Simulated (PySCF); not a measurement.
# SiS (SMILES [Si-]#[S+]): TPSS/cc-pVTZ

Aim: the energy change on altering one bond length of SiS at TPSS/cc-pVTZ, from 2 runs. 

The results are computed with PySCF 2.14.0.

6 further runs of the same task are left out: 6 set aside as unsound or not needed.

**The experiment to reproduce.**

NIST CCCBDB quotes, for the gas: dipole moment 1.73 D.

The results are compared with them further down.

## Step 1: The structure to begin with

SiS has 2 atoms, charge 0, and is taken as a singlet. SMILES: `[Si-]#[S+]`. Geometry: the measured bond length.

Bond lengths: Si1–S2 1.929 Å.

## Step 2: The energy at TPSS/cc-pVTZ

The input, input.py:

```python
from pyscf import gto, dft

molecule = gto.Mole()
molecule.atom = '''
Si     0.000000     0.000000     0.000000
S      0.000000     0.000000     1.929321
'''
molecule.basis = 'cc-pvtz'
molecule.max_memory = 1860
molecule.verbose = 3
molecule.charge = 0
molecule.build()

mf = dft.RKS(molecule)
mf.xc = 'tpss'
mf.conv_tol = 1e-10
mf.grids.level = 5
mf.kernel()
if not mf.converged:
    mf = mf.newton().run(mf.mo_coeff, mf.mo_occ)

energy = mf.e_tot
print('E = %.10f Eh' % energy)
```

Run with:

```sh
$ OMP_NUM_THREADS=1 python input.py
```

The program printed:

```text
converged SCF energy = -687.763731817762
E = -687.7637318178 Eh
```

Wall time 6.9 s (1 thread of Arm Neoverse V2, shared host); peak memory 0.35 GiB.

## Step 3: The distorted shape at the same level

The input, run.py:

```python
from pyscf import gto, dft

system = gto.M(
    atom='''
Si     0.000000     0.000000    -2.916753
S      0.000000     0.000000     3.645888
''',
    unit='bohr',
    max_memory=1860,
    verbose=4,
    basis='cc-pvtz',
)

myscf = dft.RKS(system)
myscf.xc = 'tpss'
myscf.conv_tol = 1e-10
myscf.grids.level = 5
myscf.kernel()
if not myscf.converged:
    myscf = myscf.newton().run(myscf.mo_coeff, myscf.mo_occ)

etot = myscf.e_tot
print(f'total energy: {etot:.8f} hartree')
```

Run with:

```sh
$ OMP_NUM_THREADS=1 python run.py
```

The program printed:

```text
PySCF version 2.14.0

[INPUT] num. atoms = 2
[INPUT] num. electrons = 30
[INPUT] charge = 0
[INPUT] spin (= nelec alpha-beta = 2S) = 0
[INPUT] symmetry False subgroup None
[INPUT] Mole.unit = bohr
[INPUT] Symbol           X                Y                Z      unit          X                Y                Z       unit  Magmom
[INPUT]  1 Si     0.000000000000   0.000000000000  -1.543479217483 AA    0.000000000000   0.000000000000  -2.916753000000 Bohr   0.0
[INPUT]  2 S      0.000000000000   0.000000000000   1.929320843167 AA    0.000000000000   0.000000000000   3.645888000000 Bohr   0.0

nuclear repulsion = 34.1325999700425
number of shells = 18
number of NR pGTOs = 118
number of NR cGTOs = 68
basis = cc-pvtz
ecp = {}

[... 51 lines left out ...]
WARN: HOMO -0.629193395638176 == LUMO -0.629192846361912
[... 12 lines left out ...]
WARN: HOMO -0.792683486394804 == LUMO -0.792678337619409
[... 3 lines left out ...]
WARN: HOMO -0.239821957211779 == LUMO -0.239542002362303
[... 10 lines left out ...]
SCF not converged.
SCF energy = -687.387533841965
[... 57 lines left out ...]
converged SCF energy = -687.548445107244
total energy: -687.54844511 hartree
```

Run time: 68 s. Hardware: 1 thread of Arm Neoverse V2, shared host; peak memory 0.45 GiB.

## Step 4: Outcome

At TPSS/cc-pVTZ:

```
                                                          quantity          value
                                         first shape: total energy  -687.76373 Eh
                                        first shape: dipole moment         1.51 D
                                          first shape: HOMO energy       -7.02 eV
                                          first shape: LUMO energy       -3.04 eV
                                        first shape: HOMO–LUMO gap        3.98 eV
                                     distorted shape: total energy  -687.54845 Eh
                                    distorted shape: dipole moment         5.15 D
                                      distorted shape: HOMO energy       -5.53 eV
                                      distorted shape: LUMO energy       -5.09 eV
                                    distorted shape: HOMO–LUMO gap        0.44 eV
energy change with the Si1–S2 bond stretched from 1.929 to 3.473 Å       5.858 eV
```

One bond (distorted shape) is far stretched, which a spin-restricted single reference describes badly; a broken-symmetry solution may lie lower. With the Si1–S2 bond stretched from 1.929 to 3.473 Å the energy rises by 5.86 eV (565 kJ/mol). The first shape isn't relaxed at this level, so the change isn't measured from a minimum. A restricted reference can't describe the breaking bond well at this length. The measured dipole moment is 1.73 D (NIST CCCBDB); the computed value is 0.22 D (13 %) too low.
